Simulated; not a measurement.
# Mg²⁺ in [Ne]: an all-electron calculation

What are the levels of the magnesium ion Mg2+, how large are its shells, and how does its energy divide?

Method: scalar-relativistic Kohn-Sham, r2SCAN, spin-polarised, spherical densities, finite nucleus. Code: a radial shooting solver on a logarithmic mesh, Libxc functionals.

## (1) Starting point

| Item | Value |
| --- | --- |
| element | magnesium (Z = 12) |
| charge | +2 |
| electrons | 10 |
| configuration | [Ne] |
| nuclear rms radius | 3.057 fm |

The outer shells:

Mg²⁺
```
[He] core
2s [↑↓]
2p [↑↓][↑↓][↑↓]
```

## (2) The run

Input:

```text
Z 12
configuration [Ne] 3s0 3p0 3d0
relativity scalar-relativistic
functional r2scan,r2scan
spin polarised
nucleus finite rms 3.057 fm
c 137.035999084
```

Run with:

```sh
python run_ks.py task.json out
```

All runs below come from this command, one after another.

What does the calculation give?

As calculated:

| quantity | value |
| --- | --- |
| total energy | -199.54656 hartree |
| exchange-correlation share of it | 8.06 % |
| −T/E | 1.0014 |
| highest occupied level | 2p, -68.001 eV |
| most extended occupied level | 2s up, <r> = 0.693 bohr |
| radius at density 0.001 e/bohr³ | 2.19 bohr |
| maxima of the radial density | 2 |
| ionisation energy, NIST | 80.144 (exp.) eV |

2 principal shells are occupied and 2 maxima appear in the radial density. The top level binds by 68.001 eV, 85 % of the NIST ionisation energy of 80.144 eV; the potential of a semilocal functional falls off too fast, so its top eigenvalue is too shallow. 

**Sources of the measured values.**

NIST reports: ionisation energy of Mg²⁺ 80.1436 eV.

Run time: the run behind this took 0.1 s on one thread (processor not recorded).
